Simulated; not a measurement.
**B20 (FeSi-type) FeSi, band gap**

Reference value: 0.05 eV (measured, temperature not stated, no zero-point or thermal correction, indirect, transport; lower end of the printed range; as tabulated in Tomczak (2018), arXiv:1802.07220).

**Question.** What do LDA, BLYP, PBE, PBE-D4, PBEsol-D3(BJ), rVV10, r²SCAN, r²SCAN-D4, r²SCAN+rVV10, B3LYP (VWN-RPA form), dielectric-dependent PBE hybrid, PBE0 give, and how far is each from the reference?

**Answer.** 
```json
[
 {"level (code)": "LDA", "value (eV)": "0.09 (indirect)", "cell (Å³/atom)": "11.29", "difference (eV)": "+0.04"},
 {"level (code)": "BLYP", "value (eV)": "0.15 (indirect)", "cell (Å³/atom)": "11.29", "difference (eV)": "+0.10"},
 {"level (code)": "PBE", "value (eV)": "0.13 (indirect)", "cell (Å³/atom)": "11.29", "difference (eV)": "+0.08"},
 {"level (code)": "PBE-D4", "value (eV)": "0.17", "cell (Å³/atom)": "10.69", "difference (eV)": "+0.12"},
 {"level (code)": "PBEsol-D3(BJ)", "value (eV)": "0.15 (indirect)", "cell (Å³/atom)": "10.39", "difference (eV)": "+0.10"},
 {"level (code)": "rVV10", "value (eV)": "0.17", "cell (Å³/atom)": "11.09", "difference (eV)": "+0.12"},
 {"level (code)": "r²SCAN", "value (eV)": "0.31", "cell (Å³/atom)": "11.29", "difference (eV)": "+0.26"},
 {"level (code)": "r²SCAN-D4", "value (eV)": "0.33", "cell (Å³/atom)": "10.58", "difference (eV)": "+0.28"},
 {"level (code)": "r²SCAN+rVV10", "value (eV)": "0.33", "cell (Å³/atom)": "10.61", "difference (eV)": "+0.28"},
 {"level (code)": "B3LYP (VWN-RPA form)", "value (eV)": "1.69 (indirect)", "cell (Å³/atom)": "11.29", "difference (eV)": "+1.64"},
 {"level (code)": "dielectric-dependent PBE hybrid", "value (eV)": "0.20 (indirect)", "cell (Å³/atom)": "11.29", "difference (eV)": "+0.15"},
 {"level (code)": "PBE0", "value (eV)": "2.19 (indirect)", "cell (Å³/atom)": "10.50", "difference (eV)": "+2.14"}
]
```

The reference is too small against the doubts on it for a ranking.

Computed values are for a static lattice; measured ones hold zero-point and thermal shifts unless a correction is named. The crystal itself was run without spin with LDA, BLYP, PBE, PBE-D4, PBEsol-D3(BJ), rVV10, r²SCAN, r²SCAN-D4, r²SCAN+rVV10, B3LYP (VWN-RPA form), dielectric-dependent PBE hybrid, PBE0; a magnetic state was not tried in these runs. The dielectric-dependent PBE hybrid took an exact-exchange fraction of 0.012 (1/ε∞ as computed). Values are at the measured cell; PBE-D4 at the level's own equilibrium cell; PBEsol-D3(BJ) at the level's own equilibrium cell; rVV10 at the level's own equilibrium cell; r²SCAN-D4 at the level's own equilibrium cell; r²SCAN+rVV10 at the level's own relaxed cell; PBE0 at the level's own relaxed cell. Cutoffs and k meshes differ between the levels. The program's density-functional and Hartree–Fock values are scalar-relativistic unless marked +SOC, with PAW data made under PBE.

Differences are worked out from the printed values.

The program is a code for electronic structure.
